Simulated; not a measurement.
# Computed properties of Hf

Hf:
```yaml
crystal:
  lattice:
    - [3.19810, 0.00000, 0.00000]
    - [-1.59905, 2.76963, 0.00000]
    - [0.00000, 0.00000, 5.04567]
  atoms:
    - { symbol: Hf, position: [0.33333, 0.66667, 0.75000] }
    - { symbol: Hf, position: [0.66667, 0.33333, 0.25000] }
```

Space group P6_3/mmc (No. 194), hcp (Mg type); conventional cell a = 3.198 Å, b = 3.198 Å, c = 5.046 Å, α = 90.00°, β = 90.00°, γ = 120.00°.

Method: the unnamed program at the r²SCAN level (PAW). The cell and atoms are relaxed at this level. Other levels are named where they apply.

**Cell and energy**

- Volume per atom = 22.35 Å³
- Density = 13.26 g/cm³

**Electronic structure**

* **Electronic character**: metallic (no gap)
* **Density of states at the Fermi level**: 0.61 states/eV per atom (mean over ±0.08 eV)
* **Gap with spin–orbit coupling**: none (metallic)

**Mechanics**

Bulk modulus (Birch–Murnaghan fit): 110 GPa
Pressure derivative B′: 3.4
Elastic constants (relaxed ions, GPa): C11 = 188, C12 = 76.8, C13 = 65.2, C33 = 204, C44 = 58.9
Mechanical stability: stable (all eigenvalues of C positive)
Hill bulk and shear moduli: 110 and 59.3 GPa
Young's modulus: 151 GPa
Poisson's ratio: 0.27
Debye temperature from the elastic constants: 249 K

**Phonons**

Highest zone-centre frequency: 3.01 THz
Zone-centre stability: no imaginary mode at Γ

Measured values beside these (the calculation is for a static lattice, so differences also hold thermal and zero-point effects unless the basis says static lattice):

| quantity | measured | r²SCAN | basis and source |
|---|---|---|---|
| V (Å³/atom) | 22.30 | 22.35 | static lattice; 0 K; as given in K. Lejaeghere, V. Van Speybroeck, G. Van Oost et al., Critical reviews in solid state and materials sciences (2013), arXiv:1204.2733 |
| B₀ (GPa) | 110 | 110 | static lattice; 0 K; zero-point energy and finite temperature contributions removed; as given in Vázquez-Parga, Fernández-Martínez, Viñes, J. Chem. Theory Comput. (2023), doi:10.1021/acs.jctc.3c00612 |

Symmetry was held in the r²SCAN relaxation. The run is not spin-polarised. As this level gives no gap, shear constants depend on the k-mesh and smearing (Fermi–Dirac, 0.1 eV here). As this level gives no gap, phonon frequencies hold no LO–TO term and depend on the k-mesh and smearing (Fermi–Dirac, 0.1 eV here). Axis ratios of metals converge slowly with the k-mesh, so a and c are less sure than the volume. Spin–orbit coupling is left out wherever it is not named.

Potentials: the later of the program's two PAW sets.
